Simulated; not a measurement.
According to PBE (plane waves, PAW), BiIO in the tetragonal phase (P4/nmm; Bi on 2c, O on 2a, I on 2c) relaxes to a = 4.032 Å, c = 10.360 Å. O has 4 nearest neighbours from 2.37 Å (tetrahedral). Against the elements it lies at -0.95 eV/atom, with no fitted shifts.

It is gapped at this level: 1.50 eV (indirect). The valence maximum lies on the Z–R line, 93 % of the way from Z and the conduction minimum at Γ. The electron mass is 0.18, 0.18, 15 mₑ (principal values). The hole mass is 0.28, 1.6, 24 mₑ (principal values).

Measured, for comparison: gap (eV) 1.85 [optical gap; temperature not stated; sources disagree; as given in Zhao Ran, Xinjiang Wang, Yuwei Li et al., npj Computational Materials (2018), arXiv:1808.07618] against 1.50 (no spin–orbit coupling). The calculation is for a static lattice.

The workflow started from an entry of the Crystallography Open Database (COD, 295 K). Whether it is the stable phase at ambient conditions was not checked. The cell was relaxed with PBE under the symmetry of its start; whether a distortion lowers the energy is not shown. The volume lies over 15 % above that of the usual cell of this phase: another minimum, or an error of the functional. A crystal of weakly bound layers computed without a dispersion correction: the cell and the soft elastic constants depend strongly on that. The references are the lowest solids computed at this level, not always the standard phases (solids in place of the gases). Spin–orbit coupling is left out wherever it is not named.

Potentials: the later of the program's two PAW sets.
